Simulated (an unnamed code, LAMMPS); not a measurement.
## How well does each level of theory give the elastic constant C13 of hcp Zn?

Reference value: 52.8 GPa (measured, 0 K, extrapolated to 0 K; zero-point effects included; as tabulated in Galib et al. (2023), arXiv:2209.08184).

Q: Put these levels in order of the elastic constant C13 that they give for hcp Zn, smallest first: COMB comb3 (LAMMPS), LDA (unnamed code), PBE (unnamed code), r²SCAN (unnamed code).

A: PBE (43.0 GPa), COMB comb3 (49.9 GPa), r²SCAN (53.2 GPa), LDA (63.0 GPa)

Unless a cell is named, each level is at its own relaxed cell (COMB comb3 15.27, LDA 13.62, PBE 15.24, r²SCAN 14.47 Å³/atom). COMB comb3 relaxes to nearly ideal close packing (a = 2.78, c = 4.55 Å) and misses the long c axis of real zinc (PBE: a = 2.64, c = 5.03 Å), so its C13 belongs to a cell of the wrong shape, though the volume looks right.

Differences against the reference: COMB comb3 -5.5 %, LDA +19.3 %, PBE -18.6 %, r²SCAN +0.8 %.

The measured value isn't corrected to a static lattice, so vibrations enter the comparison.  Each level is taken at its own relaxed cell. Cutoffs differ between the levels. The unnamed code's density-functional and Hartree–Fock values are scalar-relativistic unless marked +SOC, with PAW data made under PBE.

Empirical potentials (COMB comb3) are fitted to chosen data, which need not cover the solid at hand: agreement can be built in, and what lay outside the fit can be far off.

Differences are worked out from the printed values.
